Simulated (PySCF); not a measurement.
PySCF input (TPSSh/def2-TZVPD):

```python
from pyscf import gto, scf, dft

mol = gto.M(
    atom='''
    C     0.11017686   -0.00298019    1.00069413
    C     0.00657930   -0.64353847   -0.44488908
    C    -0.02122354    0.64794511   -0.43798179
    H    -0.92943803   -0.02760792    1.42083811
    H     0.21074686   -1.50598837   -1.07199433
    H     0.14549544    1.52503758   -1.05578336
    ''',
    basis='def2-tzvpd',
    charge=-1,
    spin=0,
    verbose=4,
)

mf = dft.RKS(mol, xc='tpssh').density_fit(auxbasis='def2-universal-jkfit')
mf.grids.level = 3
mf.conv_tol = 1e-9
mf.max_cycle = 100
mf.max_memory = 1500
mf.kernel()
if not mf.converged:
    mf = mf.newton()
    mf.kernel(mf.make_rdm1())
mf.analyze()
```

Output:

```
PySCF version 2.14.0

[INPUT] verbose = 4
[INPUT] num. atoms = 6
[INPUT] num. electrons = 22
[INPUT] charge = -1
[INPUT] spin (= nelec alpha-beta = 2S) = 0
[INPUT] symmetry False subgroup None
[INPUT] Mole.unit = angstrom
[INPUT] Symbol           X                Y                Z      unit          X                Y                Z       unit  Magmom
[INPUT]  1 C      0.110176860000  -0.002980190000   1.000694130000 AA    0.208204090665  -0.005631742899   1.891037840160 Bohr   0.0
[INPUT]  2 C      0.006579300000  -0.643538470000  -0.444889080000 AA    0.012433075091  -1.216111458922  -0.840718517010 Bohr   0.0
[INPUT]  3 C     -0.021223540000   0.647945110000  -0.437981790000 AA   -0.040106677994   1.224438801651  -0.827665630647 Bohr   0.0
[INPUT]  4 H     -0.929438030000  -0.027607920000   1.420838110000 AA   -1.756383326455  -0.052171407669   2.684994895245 Bohr   0.0
[INPUT]  5 H      0.210746860000  -1.505988370000  -1.071994330000 AA    0.398253847012  -2.845905566080  -2.025775690787 Bohr   0.0
[INPUT]  6 H      0.145495440000   1.525037580000  -1.055783360000 AA    0.274946533973   2.881903355869  -1.995141397273 Bohr   0.0

nuclear repulsion = 56.1959294242992
number of shells = 54
number of NR pGTOs = 189
number of NR cGTOs = 138
basis = def2-tzvpd
ecp = {}

******** <class 'pyscf.df.df_jk.DFRKS'> ********
method = DFRKS
initial guess = minao
damping factor = 0
level_shift factor = 0
DIIS = <class 'pyscf.scf.diis.CDIIS'>
diis_start_cycle = 1
diis_space = 8
diis_damp = 0
SCF conv_tol = 1e-09
SCF conv_tol_grad = None
SCF max_cycles = 100
direct_scf = False
XC library pyscf.dft.libxc version 7.1.2
    S. Lehtola, C. Steigemann, M. J. T. Oliveira, and M. A. L. Marques,  SoftwareX 7, 1–5 (2018)
XC functionals = tpssh
    V. N. Staroverov, G. E. Scuseria, J. Tao, and J. P. Perdew,  J. Chem. Phys. 119, 12129 (2003)
radial grids:
    Treutler-Ahlrichs [JCP 102, 346 (1995); DOI:10.1063/1.469408] (M4) radial grids

becke partition: Becke, JCP 88, 2547 (1988); DOI:10.1063/1.454033
pruning grids: <function nwchem_prune>
grids dens level: 3
symmetrized grids: False
atomic radii adjust function: <function treutler_atomic_radii_adjust>
small_rho_cutoff = 0
Set gradient conv threshold to 3.16228e-05
Initial guess from minao.
tot grids = 71784
******** <class 'pyscf.df.df.DF'> ********
auxbasis = def2-universal-jkfit
init E= -116.209056319145
  HOMO = -0.209701497468192  LUMO = -0.0810722816118528  gap/eV = 3.50018
cycle= 1 E= -115.866466263949  delta_E= 0.343  |g|= 0.583  |ddm|= 2.12
  HOMO = 0.169332999840785  LUMO = 0.186431452427335  gap/eV = 0.46527
cycle= 2 E= -114.714771223994  delta_E= 1.15  |g|= 1.58  |ddm|=  347
[...]
cycle= 11 E= -115.986976523353  delta_E= -7.01e-10  |g|= 1.22e-05  |ddm|= 0.000181
  HOMO = 0.0856857730903435  LUMO = 0.160319409702029  gap/eV = 2.03088
Extra cycle  E= -115.986976523165  delta_E= 1.88e-10  |g|= 2.93e-05  |ddm|= 0.000115
converged SCF energy = -115.986976523165
**** SCF Summaries ****
Total Energy =                        -115.986976523164728
Nuclear Repulsion Energy =              56.195929424299166
One-electron Energy =                 -270.987530270441141
Two-electron Energy =                   98.804624322977233
Two-electron Coulomb Energy =          116.304261566783296
DFT Exchange-Correlation Energy =      -17.499637243806060
HOMO-LUMO gap [eV] =                     2.030884695916968
**** MO energy ****
MO #1   energy= -9.90298632022754  occ= 2
MO #2   energy= -9.90189018005349  occ= 2
MO #3   energy= -9.86203035929114  occ= 2
MO #4   energy= -0.586741950227651 occ= 2
MO #5   energy= -0.329006169168279 occ= 2
MO #6   energy= -0.328696331722591 occ= 2
MO #7   energy= -0.225563883629199 occ= 2
MO #8   energy= -0.127143064837881 occ= 2
MO #9   energy= -0.0490489220142081 occ= 2
MO #10  energy= -0.0259321556831402 occ= 2
MO #11  energy= 0.0856857730903435 occ= 2
MO #12  energy= 0.160319409702029  occ= 0
MO #13  energy= 0.174319371498066  occ= 0
MO #14  energy= 0.185818787827548  occ= 0
MO #15  energy= 0.196727602974299  occ= 0
MO #16  energy= 0.243684182233064  occ= 0
MO #17  energy= 0.270079036537539  occ= 0
MO #18  energy= 0.282206254960995  occ= 0
MO #19  energy= 0.293226946226147  occ= 0
MO #20  energy= 0.308943982178982  occ= 0
MO #21  energy= 0.308960762457634  occ= 0
MO #22  energy= 0.341687212455318  occ= 0
MO #23  energy= 0.352560555173108  occ= 0
MO #24  energy= 0.354437553262158  occ= 0
MO #25  energy= 0.382787818939106  occ= 0
MO #26  energy= 0.383798955119389  occ= 0
MO #27  energy= 0.391065716227753  occ= 0
MO #28  energy= 0.406209412341326  occ= 0
MO #29  energy= 0.411809518187719  occ= 0
MO #30  energy= 0.41905477380647   occ= 0
MO #31  energy= 0.436933702235695  occ= 0
MO #32  energy= 0.442508444297581  occ= 0
MO #33  energy= 0.460850332123281  occ= 0
MO #34  energy= 0.473014403908681  occ= 0
MO #35  energy= 0.497653670132533  occ= 0
MO #36  energy= 0.502754554133878  occ= 0
MO #37  energy= 0.503012424924068  occ= 0
MO #38  energy= 0.527404160565109  occ= 0
MO #39  energy= 0.546943883110855  occ= 0
MO #40  energy= 0.561125192761196  occ= 0
MO #41  energy= 0.561219515326431  occ= 0
MO #42  energy= 0.58970082112355   occ= 0
MO #43  energy= 0.591436847230123  occ= 0
MO #44  energy= 0.614241961626494  occ= 0
MO #45  energy= 0.65220851334494   occ= 0
MO #46  energy= 0.665618999566731  occ= 0
MO #47  energy= 0.668687323381357  occ= 0
MO #48  energy= 0.717206765842967  occ= 0
MO #49  energy= 0.736932046779868  occ= 0
MO #50  energy= 0.742632253610155  occ= 0
MO #51  energy= 0.744407306312492  occ= 0
MO #52  energy= 0.772070183036426  occ= 0
MO #53  energy= 0.786790372052752  occ= 0
MO #54  energy= 0.825953942812596  occ= 0
MO #55  energy= 0.855852684639355  occ= 0
MO #56  energy= 0.857511398321023  occ= 0
MO #57  energy= 0.866567407679368  occ= 0
MO #58  energy= 0.913972855502429  occ= 0
MO #59  energy= 0.93336208034586   occ= 0
MO #60  energy= 0.988342857785632  occ= 0
MO #61  energy= 1.04630352987216   occ= 0
MO #62  energy= 1.07433759592585   occ= 0
MO #63  energy= 1.12547987398255   occ= 0
MO #64  energy= 1.17113398976774   occ= 0
MO #65  energy= 1.27192469181476   occ= 0
MO #66  energy= 1.27259554608382   occ= 0
MO #67  energy= 1.32416727817948   occ= 0
MO #68  energy= 1.35118784785514   occ= 0
MO #69  energy= 1.35591758767723   occ= 0
MO #70  energy= 1.39222726499084   occ= 0
MO #71  energy= 1.43234538425282   occ= 0
MO #72  energy= 1.50368627714602   occ= 0
MO #73  energy= 1.53899054912229   occ= 0
MO #74  energy= 1.57163736457926   occ= 0
MO #75  energy= 1.6642513785947    occ= 0
MO #76  energy= 1.81412499731113   occ= 0
MO #77  energy= 1.9286692501149    occ= 0
MO #78  energy= 1.99025711490045   occ= 0
MO #79  energy= 1.9961508792452    occ= 0
MO #80  energy= 2.01480018275075   occ= 0
MO #81  energy= 2.02405781987421   occ= 0
MO #82  energy= 2.04372578261759   occ= 0
MO #83  energy= 2.10637117336957   occ= 0
MO #84  energy= 2.1215525179542    occ= 0
MO #85  energy= 2.18186699802693   occ= 0
MO #86  energy= 2.23488415098552   occ= 0
MO #87  energy= 2.25274251322938   occ= 0
MO #88  energy= 2.32152352148761   occ= 0
MO #89  energy= 2.36630102921696   occ= 0
MO #90  energy= 2.45592179284123   occ= 0
MO #91  energy= 2.5577246393325    occ= 0
MO #92  energy= 2.55803917573432   occ= 0
MO #93  energy= 2.64549237887005   occ= 0
MO #94  energy= 2.75201456876226   occ= 0
MO #95  energy= 2.76596421134891   occ= 0
MO #96  energy= 2.82487116320974   occ= 0
MO #97  energy= 2.82636319207963   occ= 0
MO #98  energy= 2.90701550130553   occ= 0
MO #99  energy= 2.95244205775927   occ= 0
MO #100 energy= 2.98474085653426   occ= 0
MO #101 energy= 2.99294186605231   occ= 0
MO #102 energy= 3.018082671336     occ= 0
MO #103 energy= 3.05913659632056   occ= 0
MO #104 energy= 3.13830588059711   occ= 0
MO #105 energy= 3.22255432987734   occ= 0
MO #106 energy= 3.22504988405772   occ= 0
MO #107 energy= 3.30252392708536   occ= 0
```
